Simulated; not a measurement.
**Formation enthalpy of some silicides and borides**

Method: PBE (PAW; the unnamed code). References are measured values at room or unstated temperature, uncorrected unless marked, so that the deviations hold thermal and zero-point effects besides the level's error. The table is a random draw of 8 from 11 solids with such references.

Values in eV/atom.

| solid | reference | PBE | deviation (eV/atom) |
|---|---|---|---|
| ZrSi2 (Cmcm, No. 63) | -0.625 | -0.665 | -0.040 |
| C11b WSi2 | -0.283 | -0.339 | -0.056 |
| A15 V3Si (cubic form, which distorts at low temperature) | -0.481 | -0.465 | +0.016 |
| A15 Mo3Si | -0.324 | -0.319 | +0.005 |
| B20 (FeSi-type) FeSi | -0.400 | -0.511 | -0.111 |
| fluorite CoSi2 | -0.362 | -0.468 | -0.106 |
| B20 (FeSi-type) RuSi | -0.602 | -0.634 | -0.032 |
| B20 (FeSi-type) CoSi | -0.511 | -0.605 | -0.094 |

Over these 8 solids the mean deviation is -0.052 eV/atom, the mean absolute deviation 0.058 eV/atom (median 0.048 eV/atom), and the worst case B20 (FeSi-type) FeSi at -0.111 eV/atom; the value is below the reference in 6 of 8 cases. Over all 11, from unrounded values, the mean deviation is -0.032 eV/atom and the mean absolute deviation 0.056 eV/atom (median 0.044 eV/atom). Caveats on values not shown: the magnetic order was assumed, not searched for or taken from measurement (1).

Spin–orbit coupling is left out, also for the solids with elements from indium on (C11b WSi2); its size isn't shown.

Formation is from the elements' reference phases, gases as molecules.

Differences are worked out from the printed values.

The solid named is at each level's own relaxed cell; a reference phase can be a single point on another level's cell. Caveats: symmetry holds this phase in the static calculation, where it need not be a minimum (A15 V3Si); the magnetic order was assumed, not searched for or taken from measurement (A15 V3Si); the relaxation could not lower the start's symmetry, so the cell can be a saddle point above a distorted one (ZrSi2). The unnamed code's density-functional and Hartree–Fock values are scalar-relativistic unless marked +SOC, with PAW data made under PBE.

Run without spin polarisation: ZrSi2, C11b WSi2, B20 (FeSi-type) FeSi, B20 (FeSi-type) RuSi, B20 (FeSi-type) CoSi.

Not in this set, of the silicides and borides with a reference value in our tables and a result at some level: 38 for no value at PBE (not run, a failed fit, an unstable or unbound cell, or a value held back for tests); 17 for a reference of another kind, counted apart; 4 for a doubt noted on the run at PBE; 2 for a run that ended without the magnetic order (PBE); 1 for a run that failed a test (PBE). These can be a level's best or worst cases. At least 8 more with a reference value are held back for tests. Solids without a released value at any level aren't counted. Sums of energies from LAMMPS, tight-binding programs and other DFT programs aren't taken. Layered and molecular crystals are counted apart.

References as tabulated in Wang et al. (2021), doi:10.1038/s41598-021-94550-5; the CRC Handbook.
